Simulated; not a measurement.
Zinc-blende GaAs was calculated with r²SCAN (plane waves, PAW).

Total energies, extrapolated to zero smearing (they compare only within this program, potentials and cutoff):

```json
[
 {"system": "zinc-blende GaAs, relaxed", "energy (eV/atom)": "-4327.8792"},
 {"system": "α-phase Ga", "energy (eV/atom)": "-3790.2697"},
 {"system": "rhombohedral A7 As", "energy (eV/atom)": "-4864.5840"}
]
```

### Question
Work out the formation enthalpy per atom.

### Answer
ΔH_f ≈ ΔE = -4327.8792 − [1 × (-3790.2697) + 1 × (-4864.5840)]/2 = -0.452 eV/atom (0 K, no vibrations). The reference value is -0.37 eV/atom (measured, 298 K, not corrected to a static lattice, sources range from -0.384 to -0.368; as tabulated in Zhang et al. (2018), doi:10.1038/s41524-018-0065-z), a difference of -0.082 eV/atom.

The PAW data were made under PBE.

Note: the arsenic reference relaxed to a cell well above its measured volume (28.4 Å³/atom), with its layers too far apart and a gap of 0.63 eV, whereas real grey arsenic is a semimetal. The formation enthalpy rests on this expanded state.
